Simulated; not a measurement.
# MgF (doublet): one geometry, many settings at distance F1–Mg2 = 1.599 Å

What do other methods and options give for MgF (doublet) at this geometry, and how long do they take?

The runs use an electronic-structure code, Gaussian basis; the settings change from run to run.

28 further runs of the same task are left out: 14 for a known fault of the program, 9 that didn't finish, 5 set aside as unsound or not needed. Runs told in other sessions of the task aren't counted.

**1. The geometry**

The geometry derives from a PBE0/def2-TZVP stationary point (not a proven minimum). One bond is set to the value named and the two fragments are kept rigid.

2 atoms, charge 0, spin multiplicity 2.

Atoms are counted from 1 here; the program's logs count them from 0.

Bond lengths: F1–Mg2 1.599 Å.

**2. MP2 on UHF/6-31G**

in.yaml reads:

```yaml
crystal:
  periodic: [false, false, false]
  atoms:
    - {symbol: F, position_ang: [0.000000, 0.000000, 0.000000]}
    - {symbol: Mg, position_ang: [0.000000, 0.000000, 1.599000]}
basis:
  gaussian: {orbitals: 6-31G, fitting: {mean_field: def2-universal-jkfit}}
magnetization: {spin_polarized: true, initial_magnetization: 1}
hamiltonian: {pseudopotentials: {relativity: none}}
correlation: {method: mp2, electrons: outside_noble_gas}
```

The run is started by

```console
$ dft run in.yaml --threads 1 --pin off --events-out ev --progress --plain --max-ram 2393MiB
```

Standard output:

```text
Functional definition: HF
  name "HF"
  cite "Fock, Z. Phys. 61, 126 (1930) doi:10.1007/BF01340294"
  parent pbe
  exchange = exact_x
  correlation = 0
189 factors; integrals over basis functions are off by at most 1.8e-2 eV
mean field evaluation 1: about -8135.1853 eV, gradient 2.3e1 eV
mean field evaluation 2: about -8136.6721 eV, gradient 1.6e1 eV
mean field evaluation 4: about -8137.4626 eV, gradient 5.1e-1 eV
mean field evaluation 8: about -8137.4672 eV, gradient 1.6e-6 eV
mean field -8137.46720058 eV, -299.0464038479 hartree, gradient 1.6e-6 eV, S^2 0.750792; 0 other end points of the search recorded, 0 dependent functions left out
6 core orbitals not correlated: weight in the atoms' cores, before any rotation towards them, 0.997 or more for the frozen orbitals, at most 0.002 for the correlated occupied ones
reference -8137.46720058 eV, -299.0464038479 hartree; 5, 4 occupied and 11, 12 virtual orbitals, 189 factors
second order -3.58169347 eV of doubles, -0.00000000 eV of singles
Total energy: -8141.04889405 eV, -299.1780286551 hartree
```

Wall time 0.09 s (1 thread of INTEL XEON PLATINUM 8581C at 2.30GHz, shared host).

From the report: ⟨S²⟩ of the determinant 0.751 (pure doublet: 0.75).

**3. HF (UHF)/def2-mTZVP**

in.yaml reads:

```yaml
crystal:
  periodic: [false, false, false]
  atoms:
    - {symbol: F, position_ang: [0.000000, 0.000000, 0.000000]}
    - {symbol: Mg, position_ang: [0.000000, 0.000000, 1.599000]}
basis:
  gaussian: {orbitals: def2-mTZVP}
magnetization: {spin_polarized: true, initial_magnetization: 1}
hamiltonian: {xc: hf, pseudopotentials: {relativity: none}}
output: {orbitals: {seedname: orbitals}}
```

The command is unchanged.

Standard output:

```text
Functional definition: HF
  name "HF"
  cite "Fock, Z. Phys. 61, 126 (1930) doi:10.1007/BF01340294"
  parent pbe
  exchange = exact_x
  correlation = 0
292 factors; integrals over basis functions are off by at most 6.3e-4 eV
mean field evaluation 1: about -8136.9768 eV, gradient 2.5e1 eV
mean field evaluation 2: about -8136.9825 eV, gradient 2.5e1 eV
mean field evaluation 4: about -8139.1757 eV, gradient 1.5e0 eV
mean field evaluation 8: about -8139.2235 eV, gradient 7.9e-4 eV
mean field -8139.22353005 eV, -299.1109477655 hartree, gradient 1.9e-5 eV, S^2 0.750540; 0 other end points of the search recorded, 0 dependent functions left out
reference -8139.22353005 eV, -299.1109477655 hartree; 11, 10 occupied and 22, 23 virtual orbitals, 292 factors
Total energy: -8139.22353005 eV, -299.1109477655 hartree
```

Run time: 0.12 s. Hardware: 1 thread of INTEL XEON PLATINUM 8581C at 2.30GHz, shared host.

From the report: ⟨S²⟩ of the determinant 0.751 (pure doublet: 0.75).

**4. CCSD/aug-cc-pVDZ**

in.yaml reads:

```yaml
crystal:
  periodic: [false, false, false]
  atoms:
    - {symbol: F, position_ang: [0.000000, 0.000000, 0.000000]}
    - {symbol: Mg, position_ang: [0.000000, 0.000000, 1.599000]}
basis:
  gaussian: {orbitals: aug-cc-pVDZ, point_charges: [{charge: 0.50, position_ang: [4.086, 0.449, 0.063]}]}
magnetization: {spin_polarized: true, initial_magnetization: 1}
hamiltonian: {xc: {name: PBE0}}
correlation: {method: ccsd, electrons: valence}
output: {forces: true}
```

The command is unchanged.

Standard output (excerpt; [...] marks lines left out):

```text
Functional definition: PBE0
  name "PBE0"
  cite "Adamo & Barone, J. Chem. Phys. 110, 6158 (1999) doi:10.1063/1.478522"
  cite "Perdew, Burke & Ernzerhof, Phys. Rev. Lett. 77, 3865 (1996) doi:10.1103/PhysRevLett.77.3865"
  parent pbe
[...]
472 factors; integrals over basis functions are off by at most 6.2e-4 eV
[...]
mean field -8156.85379156 eV, -299.7588479258 hartree, gradient 3.4e-6 eV, S^2 0.750299; 0 other end points of the search recorded, 0 dependent functions left out
2 core orbitals not correlated: weight in the atoms' cores, before any rotation towards them, 1.000 or more for the frozen orbitals, at most 0.000 for the correlated occupied ones
reference -8138.85430583 eV, -299.0973790256 hartree; 9, 8 occupied and 39, 40 virtual orbitals, 472 factors
second order -6.52938717 eV of doubles, -0.15562676 eV of singles
cycle   1  -6.29436026 eV  change    3.8e-1 eV  update   8.2e-2
[...]
cycle  11  -6.49534508 eV  change    2.5e-6 eV  update   2.2e-6
[...]
Total energy: -8145.34965090 eV, -299.3360785544 hartree
Atom 0 at     0.000000     0.000000     0.000000 Å, force     0.170314     0.018715    -5.613759 eV/Å
Atom 1 at     0.000000     0.000000     1.599000 Å, force    -0.134852    -0.014819     5.667078 eV/Å
Dipole moment:    -0.205919    -0.022628     0.577646 e Å
```

Run time: 4.8 s. Hardware: 1 thread of INTEL XEON PLATINUM 8581C at 2.30GHz, shared host.

From the report: ⟨S²⟩ of the determinant 0.750 (pure doublet: 0.75); correlation -6.4953 eV; T1 0.009; largest double amplitude 0.03. The orbitals are Kohn-Sham ones, so correlation energy and T1 don't compare with those on Hartree-Fock orbitals.

**5. NEVPT4(SD)(3,8)/6-31G**

in.yaml reads:

```yaml
crystal:
  periodic: [false, false, false]
  atoms:
    - {symbol: F, position_ang: [0.000000, 0.000000, 0.000000]}
    - {symbol: Mg, position_ang: [0.000000, 0.000000, 1.599000]}
basis:
  gaussian: {orbitals: 6-31G}
magnetization: {spin_polarized: false, initial_magnetization: 1}
correlation: {method: fic_nevpt4_sd, electrons: all, active_space: {window: {electrons: 3, orbitals: 8}}}
```

Same command.

Standard output:

```text
Functional definition: HF
  name "HF"
  cite "Fock, Z. Phys. 61, 126 (1930) doi:10.1007/BF01340294"
  parent pbe
  exchange = exact_x
  correlation = 0
213 factors; integrals over basis functions are off by at most 2.4e-4 eV
mean field evaluation 1: about -8135.1669 eV, gradient 3.2e1 eV
mean field evaluation 2: about -8135.1909 eV, gradient 3.2e1 eV
mean field evaluation 4: about -8137.4479 eV, gradient 8.6e-1 eV
mean field evaluation 8: about -8137.4633 eV, gradient 1.4e-3 eV
mean field -8137.46325695 eV, -299.0462589223 hartree, gradient 2.1e-6 eV, S^2 0.750000; 0 other end points of the search recorded, 0 dependent functions left out
reference -8137.46325695 eV, -299.0462589223 hartree; 11, 10 occupied and 11, 12 virtual orbitals, 213 factors
state -8137.85832402 eV, -299.0607773692 hartree
state -8137.85832402 eV, -299.0607773692 hartree; corrected -8141.09029445 eV, -299.1795500919 hartree
WARN: 2 active orbitals are nearly empty or full. The corrections depend on them more than the energy does, and are more stable in an active space without them
Total energy: -8141.09029445 eV, -299.1795500919 hartree
```

It took 2.3 s on 1 thread of INTEL XEON PLATINUM 8581C at 2.30GHz, shared host; peak memory 0.28 GiB.

From the report: 224 determinants; active occupations 1.99, 1.00, 0.01, 0.00, 0.00, 0.00, 0.00, 0.00. The report marks this result as in doubt.

**6. MRCISD+Q(3,9)/6-31G**

in.yaml reads:

```yaml
crystal:
  periodic: [false, false, false]
  atoms:
    - {symbol: F, position_ang: [0.000000, 0.000000, 0.000000]}
    - {symbol: Mg, position_ang: [0.000000, 0.000000, 1.599000]}
basis:
  gaussian: {orbitals: 6-31G}
magnetization: {spin_polarized: false, initial_magnetization: 1}
correlation: {method: fic_mrcisd_q, electrons: outside_noble_gas, active_space: {window: {electrons: 3, orbitals: 9}, states: [{multiplicity: 2, weights: [0.5, 0.5, 0.5, 1]}]}}
accuracy: high
```

The command is unchanged.

Standard output (excerpt; [...] marks lines left out):

```text
Functional definition: HF
  name "HF"
  cite "Fock, Z. Phys. 61, 126 (1930) doi:10.1007/BF01340294"
  parent pbe
[...]
411 factors; integrals over basis functions are off by at most 3.4e-9 eV
[...]
mean field -8137.46332826 eV, -299.0462615427 hartree, gradient 1.0e-8 eV, S^2 0.750000; 0 other end points of the search recorded, 0 dependent functions left out
reference -8137.46332826 eV, -299.0462615427 hartree; 11, 10 occupied and 11, 12 virtual orbitals, 411 factors
state -8137.81834996 eV, -299.0593083496 hartree
state -8133.96168901 eV, -298.9175786737 hartree
state -8133.93708704 eV, -298.9166745682 hartree
state -8131.77953831 eV, -298.8373861146 hartree
contracted CI cycle   1: correlation 0.00000000 eV, 0.0000000000 hartree, residual 1.94e1 eV
contracted CI cycle   2: correlation -2.94855859 eV, -0.1083575297 hartree, residual 3.53e0 eV
[...]
contracted CI cycle  12: correlation -3.24270399 eV, -0.1191671738 hartree, residual 1.48e-3 eV
contracted CI cycle  13: correlation -3.24270404 eV, -0.1191671754 hartree, residual 7.10e-4 eV
contracted CI cycle  14: correlation -3.24270405 eV, -0.1191671758 hartree, residual 3.27e-4 eV
contracted CI cycle  15: correlation -3.24270405 eV, -0.1191671758 hartree, residual 1.35e-4 eV
contracted CI cycle  16: correlation -3.24270405 eV, -0.1191671759 hartree, residual 6.00e-5 eV
contracted CI cycle  17: correlation -3.24270405 eV, -0.1191671759 hartree, residual 2.48e-5 eV
contracted CI cycle  18: correlation -3.24270405 eV, -0.1191671759 hartree, residual 9.64e-6 eV
contracted CI cycle  19: correlation -3.24270405 eV, -0.1191671759 hartree, residual 4.16e-6 eV
contracted CI cycle  20: correlation -3.24270405 eV, -0.1191671759 hartree, residual 1.78e-6 eV
state -8131.77953831 eV, -298.8373861146 hartree; corrected -8135.17222867 eV, -298.9620651860 hartree
Total energy: -8137.14441854 eV, -299.0345418268 hartree
```

Wall time 16 s (1 thread of INTEL XEON PLATINUM 8581C at 2.30GHz, shared host); peak memory 0.41 GiB.

From the report: 324 determinants; active occupations (of the averaged states) 1.99, 0.40, 0.20, 0.20, 0.20, 0.01, 0.00, 0.00, 0.00.

**7. The runs in one table**

 † marks a result that the program doubts.

```tsv
level	correlated	functions	energy (eV)	time
MP2 on UHF/6-31G	outside noble gas	22	-8141.0489	0.09 s
HF (UHF)/def2-mTZVP		33	-8139.2235	0.12 s
CCSD/aug-cc-pVDZ (beside a point charge, on PBE0 orbitals)	valence	50	-8145.3497	4.8 s
NEVPT4(SD)(3,8)/6-31G †	all	22	-8141.0903	2.3 s
MRCISD+Q(3,9)/6-31G (mean of several states)	outside noble gas	22	-8137.1444	16 s
```

**8. Results**

```
quantity                                               value
    runs                                                   5
quickest                            MP2 on UHF/6-31G, 0.09 s
 slowest  MRCISD+Q(3,9)/6-31G (mean of several states), 16 s
```

Total energies in different bases, with other cores or another treatment of relativity can't be set against each other. MRCISD+Q(3,9)/6-31G (mean of several states) took 173 times as long as MP2 on UHF/6-31G; the jobs differ in more than the method.

Hardware used for the timed runs behind this: one thread of Intel Xeon Platinum 8581C. The machines were shared with other jobs. The program was a development build.
